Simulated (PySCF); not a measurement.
Working out the ionisation energy of Be

Be [He] 2s2 (1S) → Be⁺ [He] 2s1 (2S). All numbers are calculated (PySCF 2.14, scalar relativity by spin-free X2C-1e, in ANO-RCC-VTZP (4s3p2d1f, 30 functions)). Frozen: nothing. Energies in hartree (1 hartree = 27.21139 eV):

```json
{"part": "UHF", "Be (lower)": "-14.575272", "Be⁺ (upper)": "-14.279851"}
{"part": "CCSD correlation", "Be (lower)": "-0.084714", "Be⁺ (upper)": "-0.038949"}
{"part": "(T)", "Be (lower)": "-0.000349", "Be⁺ (upper)": "-0.000008"}
```

**Question.** What does Hartree-Fock give?

**Answer.** (-14.279851) − (-14.575272) = 0.295421 hartree = 8.039 eV.

**Question.** What do CCSD and CCSD(T) give?

**Answer.** The CCSD correlation energies differ by 0.045765 hartree = 1.245 eV and the triples by 0.000341 hartree = 0.009 eV, so CCSD gives 9.284 eV and CCSD(T) 9.293 eV.

Measured between the centres of the two terms (NIST): 9.323 eV, so CCSD(T) (valence and next inner shell) is off by -0.030 eV.

What remains against the reference includes basis incompleteness and higher excitations.
